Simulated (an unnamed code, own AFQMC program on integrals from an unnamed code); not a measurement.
# H2O2 (triplet): quantum Monte Carlo beside coupled cluster at scale of all distances = 1.961, cc-pVDZ

Aim: compute H2O2 (triplet) with auxiliary-field quantum Monte Carlo on the same integrals as coupled cluster, and set the energies side by side.

The runs use the unnamed code, Gaussian basis, and an in-house AFQMC program on its integrals; all values are calculated; cc-pVDZ, frozen cores.

The runs, in order: PBE (unrestricted); r2SCAN (unrestricted); PBE0 (unrestricted); B3LYP (unrestricted); wB97M-V (unrestricted); B2PLYP (unrestricted); CCSD(T) on UHF; CCSDT(Q) on UHF; Phaseless AFQMC, CISD trial on UHF; CCSD(T) on ROHF; Phaseless AFQMC, CISD trial on ROHF.

5 further runs of the same task are left out: 5 that didn't finish. Runs told in other sessions of the task aren't counted.

### Step 1. What is computed

The geometry derives from a PBE0/def2-TZVP stationary point (not a proven minimum). All distances are scaled together.

4 atoms, charge 0, spin multiplicity 3.

Atoms are counted from 1 here; the program's logs count them from 0.

No contacts short enough for the rule that draws bonds.

### Step 2. PBE (unrestricted)

in.yaml reads:

```yaml
crystal:
  periodic: [false, false, false]
  atoms:
    - {symbol: O, position_ang: [0.000000, -0.225188, 1.832992]}
    - {symbol: O, position_ang: [0.000000, 0.225188, -1.832992]}
    - {symbol: H, position_ang: [0.000000, 1.670172, 1.977125]}
    - {symbol: H, position_ang: [0.000000, -1.670172, -1.977125]}
basis:
  gaussian: {orbitals: cc-pVDZ}
magnetization: {spin_polarized: true, initial_magnetization: 2}
hamiltonian: {xc: {name: PBE}}
output: {orbitals: {seedname: orbitals}}
```

Run with:

```console
> dft run in.yaml --threads 1 --pin off --events-out ev --progress --plain --max-ram 1382MiB
```

The program printed:

```text
Functional definition: PBE
  name "PBE"
  cite "Perdew, Burke & Ernzerhof, Phys. Rev. Lett. 77, 3865 (1996) doi:10.1103/PhysRevLett.77.3865"
  parent pbe
  parameter kappa = 0.804
  parameter beta = 0.06672455060314922
  exchange = pbe_x(kappa = kappa, mu = beta*pi^2/3)
  correlation = pbe_c(beta = beta)
386 factors; their error is unknown
mean field evaluation 1: about -4101.1214 eV, gradient 3.6e1 eV
mean field evaluation 2: about -4062.3731 eV, gradient 8.0e1 eV
mean field evaluation 4: about -4096.4651 eV, gradient 4.1e1 eV
mean field evaluation 8: about -4108.7649 eV, gradient 4.5e0 eV
mean field evaluation 16: about -4109.5115 eV, gradient 4.6e0 eV
mean field evaluation 32: about -4109.5899 eV, gradient 1.3e-5 eV
mean field evaluation 64: about -4109.5899 eV, gradient 1.4e-5 eV
mean field evaluation 96: about -4108.6522 eV, gradient 7.2e-4 eV
mean field evaluation 128: about -4109.5686 eV, gradient 2.6e-3 eV
mean field evaluation 160: about -4109.2548 eV, gradient 3.1e-4 eV
mean field evaluation 192: about -4109.5788 eV, gradient 4.0e-1 eV
mean field evaluation 224: about -4109.5891 eV, gradient 1.0e-2 eV
mean field evaluation 256: about -4109.5707 eV, gradient 4.0e-1 eV
mean field evaluation 288: about -4109.2950 eV, gradient 4.5e-1 eV
mean field evaluation 320: about -4109.5795 eV, gradient 6.6e-2 eV
mean field evaluation 352: about -4108.0995 eV, gradient 8.6e0 eV
mean field evaluation 384: about -4109.5649 eV, gradient 2.1e-1 eV
mean field -4109.58993294 eV, -151.0246444553 hartree, gradient 2.8e-6 eV, S^2 2.883901; 30 other end points of the search recorded, 0 dependent functions left out
reference -4109.58995933 eV, -151.0246454254 hartree; 10, 8 occupied and 28, 30 virtual orbitals, 386 factors
Total energy: -4109.58995933 eV, -151.0246454254 hartree
```

Wall time 16 s (1 thread of Intel Xeon Platinum 8375C at 2.90GHz (Ice Lake), shared host).

From the report: ⟨S²⟩ of the determinant 2.884 (pure triplet: 2.00). The determinant of PBE (⟨S²⟩ 2.88) is far from a pure spin state, so its energy mixes those of several spin states; that is harmless only where they are near-degenerate.

### Step 3. r2SCAN (unrestricted)

Changes to in.yaml since step 2:

```diff
@@ -10,3 +10,2 @@
 magnetization: {spin_polarized: true, initial_magnetization: 2}
-hamiltonian: {xc: {name: PBE}}
-output: {orbitals: {seedname: orbitals}}
+hamiltonian: {xc: {name: r2SCAN}}
```

Same command.

The program printed, cut to the lines that bear on the results:

```text
Functional definition: r2SCAN
  name "r2SCAN"
  cite "Furness, Kaplan, Ning, Perdew & Sun, J. Phys. Chem. Lett. 11, 8208 (2020) doi:10.1021/acs.jpclett.0c02405"
  cite "Furness, Kaplan, Ning, Perdew & Sun, J. Phys. Chem. Lett. 11, 9248 (2020) doi:10.1021/acs.jpclett.0c03077"
  parent r2scan
[...]
386 factors; their error is unknown
[...]
mean field -4112.15932666 eV, -151.1190679331 hartree, gradient 5.2e-6 eV, S^2 3.127638; 23 other end points of the search recorded, 0 dependent functions left out
reference -4112.15933620 eV, -151.1190682837 hartree; 10, 8 occupied and 28, 30 virtual orbitals, 386 factors
Total energy: -4112.15933620 eV, -151.1190682837 hartree
```

It took 32 s on 1 thread of Intel Xeon Platinum 8375C at 2.90GHz (Ice Lake), shared host.

From the report: ⟨S²⟩ of the determinant 3.128 (pure triplet: 2.00). The determinant of r2SCAN (⟨S²⟩ 3.13) is far from a pure spin state, so its energy mixes those of several spin states; that is harmless only where they are near-degenerate.

### Step 4. PBE0 (unrestricted)

Changes to in.yaml since step 3:

```diff
@@ -10,2 +10,3 @@
 magnetization: {spin_polarized: true, initial_magnetization: 2}
-hamiltonian: {xc: {name: r2SCAN}}
+hamiltonian: {xc: {name: PBE0}}
+output: {orbitals: {seedname: orbitals}}
```

The command is unchanged.

The program printed, cut to the lines that bear on the results:

```text
Functional definition: PBE0
  name "PBE0"
  cite "Adamo & Barone, J. Chem. Phys. 110, 6158 (1999) doi:10.1063/1.478522"
  cite "Perdew, Burke & Ernzerhof, Phys. Rev. Lett. 77, 3865 (1996) doi:10.1103/PhysRevLett.77.3865"
  parent pbe
[...]
344 factors; integrals over basis functions are off by at most 1.1e-3 eV
[...]
mean field -4109.73107134 eV, -151.0298311958 hartree, gradient 1.6e-6 eV, S^2 3.289672; 18 other end points of the search recorded, 0 dependent functions left out
reference -4109.73109296 eV, -151.0298319904 hartree; 10, 8 occupied and 28, 30 virtual orbitals, 344 factors
Total energy: -4109.73109296 eV, -151.0298319904 hartree
```

Run time: 19 s. Hardware: 1 thread of Intel Xeon Platinum 8375C at 2.90GHz (Ice Lake), shared host.

From the report: ⟨S²⟩ of the determinant 3.290 (pure triplet: 2.00). The determinant of PBE0 (⟨S²⟩ 3.29) is far from a pure spin state, so its energy mixes those of several spin states; that is harmless only where they are near-degenerate.

### Step 5. B3LYP (unrestricted)

Changes to in.yaml since step 4:

```diff
@@ -10,3 +10,2 @@
 magnetization: {spin_polarized: true, initial_magnetization: 2}
-hamiltonian: {xc: {name: PBE0}}
-output: {orbitals: {seedname: orbitals}}
+hamiltonian: {xc: {name: B3LYP}}
```

Launched as before.

The program printed, cut to the lines that bear on the results:

```text
Functional definition: B3LYP
  name "B3LYP"
  cite "Stephens, Devlin, Chabalowski & Frisch, J. Phys. Chem. 98, 11623 (1994) doi:10.1021/j100096a001"
  cite "Becke, Phys. Rev. A 38, 3098 (1988) doi:10.1103/PhysRevA.38.3098"
  cite "Lee, Yang & Parr, Phys. Rev. B 37, 785 (1988) doi:10.1103/PhysRevB.37.785"
  cite "Vosko, Wilk & Nusair, Can. J. Phys. 58, 1200 (1980) doi:10.1139/p80-159"
[...]
344 factors; integrals over basis functions are off by at most 1.1e-3 eV
[...]
mean field -4114.17378472 eV, -151.1930979013 hartree, gradient 2.9e-6 eV, S^2 3.133700; 18 other end points of the search recorded, 0 dependent functions left out
reference -4114.17398182 eV, -151.1931051444 hartree; 10, 8 occupied and 28, 30 virtual orbitals, 344 factors
Total energy: -4114.17398182 eV, -151.1931051444 hartree
```

Wall time 15 s (1 thread of Intel Xeon Platinum 8375C at 2.90GHz (Ice Lake), shared host).

From the report: ⟨S²⟩ of the determinant 3.134 (pure triplet: 2.00). The determinant of B3LYP (⟨S²⟩ 3.13) is far from a pure spin state, so its energy mixes those of several spin states; that is harmless only where they are near-degenerate.

### Step 6. wB97M-V (unrestricted)

Changes to in.yaml since step 5:

```diff
@@ -10,2 +10,3 @@
 magnetization: {spin_polarized: true, initial_magnetization: 2}
-hamiltonian: {xc: {name: B3LYP}}
+hamiltonian: {xc: {name: wB97M-V}}
+output: {orbitals: {seedname: orbitals}}
```

The command is unchanged.

The program printed, cut to the lines that bear on the results:

```text
Functional definition: wB97M-V
  name "wB97M-V"
  cite "Mardirossian & Head-Gordon, J. Chem. Phys. 144, 214110 (2016) doi:10.1063/1.4952647"
  cite "Becke, J. Chem. Phys. 107, 8554 (1997) doi:10.1063/1.475007"
  cite "Vydrov & Van Voorhis, J. Chem. Phys. 133, 244103 (2010) doi:10.1063/1.3521275"
  # Of w^i u^j: cxij and so on, Table III.
[...]
  gx(w, u) = 1 - cx + cx01*u + cx10*w
  gss(w, u) = css00 + css04*u^4 + css10*w + css20*w^2 + css43*w^4*u^3
  gos(w, u) = cos00 + cos10*w + (cos20 + cos21*u)*w^2 + (cos60 + cos61*u)*w^6
[...]
      + integral(e_c_pw_mod_opposite_spin*gos(b97_w_opposite, b97_u_opposite)) + vv10(b, c)
344 factors; integrals over basis functions are off by at most 1.1e-3 eV
90 factors; integrals over basis functions are off by at most 6.9e-5 eV
[...]
mean field -4112.34830135 eV, -151.1260126248 hartree, gradient 5.3e-6 eV, S^2 3.208702; 8 other end points of the search recorded, 0 dependent functions left out
reference -4112.34832986 eV, -151.1260136724 hartree; 10, 8 occupied and 28, 30 virtual orbitals, 344 factors
Total energy: -4112.34832986 eV, -151.1260136724 hartree
```

Wall time 40 s (1 thread of Intel Xeon Platinum 8375C at 2.90GHz (Ice Lake), shared host).

From the report: ⟨S²⟩ of the determinant 3.209 (pure triplet: 2.00). The determinant of wB97M-V (⟨S²⟩ 3.21) is far from a pure spin state, so its energy mixes those of several spin states; that is harmless only where they are near-degenerate.

### Step 7. B2PLYP (unrestricted)

Changes to in.yaml since step 6:

```diff
@@ -10,3 +10,3 @@
 magnetization: {spin_polarized: true, initial_magnetization: 2}
-hamiltonian: {xc: {name: wB97M-V}}
-output: {orbitals: {seedname: orbitals}}
+hamiltonian: {xc: {name: B2PLYP}}
+correlation: {electrons: outside_noble_gas}
```

Same command.

The program printed, cut to the lines that bear on the results:

```text
Functional definition: B2PLYP
  name "B2PLYP"
  cite "Grimme, J. Chem. Phys. 124, 034108 (2006) doi:10.1063/1.2148954"
  cite "Becke, Phys. Rev. A 38, 3098 (1988) doi:10.1103/PhysRevA.38.3098"
  cite "Lee, Yang & Parr, Phys. Rev. B 37, 785 (1988) doi:10.1103/PhysRevB.37.785"
[...]
344 factors; integrals over basis functions are off by at most 1.1e-3 eV
[...]
mean field -4108.58064980 eV, -150.9875539842 hartree, gradient 1.9e-6 eV, S^2 3.532253; 17 other end points of the search recorded, 0 dependent functions left out
2 core orbitals not correlated: weight in the atoms' cores, before any rotation towards them, 1.000 or more for the frozen orbitals, at most 0.000 for the correlated occupied ones
reference -4108.58078298 eV, -150.9875588786 hartree; 8, 6 occupied and 28, 30 virtual orbitals, 344 factors
second order -7.28032371 eV of doubles, -0.00000000 eV of singles
Total energy: -4110.54647039 eV, -151.0597965582 hartree
```

It took 22 s on 1 thread of Intel Xeon Platinum 8375C at 2.90GHz (Ice Lake), shared host.

From the report: ⟨S²⟩ of the determinant 3.532 (pure triplet: 2.00). The determinant of B2PLYP (⟨S²⟩ 3.53) is far from a pure spin state, so its energy mixes those of several spin states; that is harmless only where they are near-degenerate.

### Step 8. CCSD(T) on UHF

Changes to in.yaml since step 7:

```diff
@@ -10,3 +10,2 @@
 magnetization: {spin_polarized: true, initial_magnetization: 2}
-hamiltonian: {xc: {name: B2PLYP}}
-correlation: {electrons: outside_noble_gas}
+correlation: {method: ccsd_t, electrons: outside_noble_gas, hamiltonian_folder: ham}
```

Launched as before.

The program printed, cut to the lines that bear on the results:

```text
Functional definition: HF
  name "HF"
  cite "Fock, Z. Phys. 61, 126 (1930) doi:10.1007/BF01340294"
  parent pbe
[...]
344 factors; integrals over basis functions are off by at most 1.1e-3 eV
[...]
mean field -4097.66874578 eV, -150.5865489079 hartree, gradient 1.6e-11 eV, S^2 3.773399; 90 other end points of the search recorded, 0 dependent functions left out
determinant -4097.66874578 eV, -150.5865489079 hartree, with singles and doubles -4104.60973940 eV, -150.8416257184 hartree
determinant -4097.66778916 eV, -150.5865137528 hartree, with singles and doubles -4104.61316717 eV, -150.8417516866 hartree
determinant -4097.66144902 eV, -150.5862807568 hartree, with singles and doubles -4104.61830530 eV, -150.8419405096 hartree
determinant -4097.65653446 eV, -150.5861001501 hartree, with singles and doubles -4104.60907586 eV, -150.8416013339 hartree
[...]
determinant -4096.74295488 eV, -150.5525267197 hartree, with singles and doubles -4104.39883258 eV, -150.8338750358 hartree
determinant -4096.73816117 eV, -150.5523505541 hartree, with singles and doubles -4104.38918700 eV, -150.8335205672 hartree
determinant -4094.93328026 eV, -150.4860224040 hartree, with singles and doubles -4104.49282422 eV, -150.8373291648 hartree
determinant -4094.92564143 eV, -150.4857416824 hartree, with singles and doubles -4104.49688265 eV, -150.8374783094 hartree
2 core orbitals not correlated: weight in the atoms' cores, before any rotation towards them, 1.000 or more for the frozen orbitals, at most 0.000 for the correlated occupied ones
reference -4097.66874578 eV, -150.5865489079 hartree; 8, 6 occupied and 28, 30 virtual orbitals, 344 factors
second order -5.82484844 eV of doubles, -0.00000000 eV of singles
cycle   1  -7.07206504 eV  change   -5.7e-7 eV  update   3.4e-6
perturbative correction -0.20368180 eV, -0.0074851681 hartree
Total energy: -4104.94449263 eV, -150.8539276727 hartree
```

It took 31 s on 1 thread of Intel Xeon Platinum 8375C at 2.90GHz (Ice Lake), shared host.

From the report: ⟨S²⟩ of the determinant 3.773 (pure triplet: 2.00); correlation -7.2757 eV; T1 0.052; largest double amplitude 0.21. The determinant of CCSD(T) (⟨S²⟩ 3.77) is far from a pure spin state, so its energy mixes those of several spin states; high orders of coupled cluster remove much of that, low ones don't.

This run also writes the integrals to the folder ham.

(Continued in part 2 of 2.)
